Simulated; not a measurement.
System: rock-salt SrSe. Method: rVV10 (PAW).

Numerical settings: plane-wave cutoff 520 eV, 10×10×10 k mesh, Fermi–Dirac smearing 0.01 eV, scalar-relativistic PAW data made under PBE.

Equation-of-state points:

```csv
V (Å³/atom),E − E_lowest (meV/atom)
29.245,17.12
29.868,7.34
30.490,1.77
31.112,0.00
31.734,1.64
32.357,6.35
32.979,13.82
```

Fit the third-order Birch–Murnaghan equation and give B0 and B′.

V0 = 31.114 Å³/atom, B0 = 43.9 GPa, B′ = 4.3 (fit to the energies at full precision).

Measured, for comparison: equilibrium volume per atom 30.28 Å³/atom (room temperature, not corrected to a static lattice; as tabulated in Lucero et al. (2012), arXiv:1111.4515). Computed (rounded) less measured: equilibrium volume per atom +2.7 %.

Static lattice: no zero-point or thermal effects.

Computing time: around 40 core-seconds (rough).
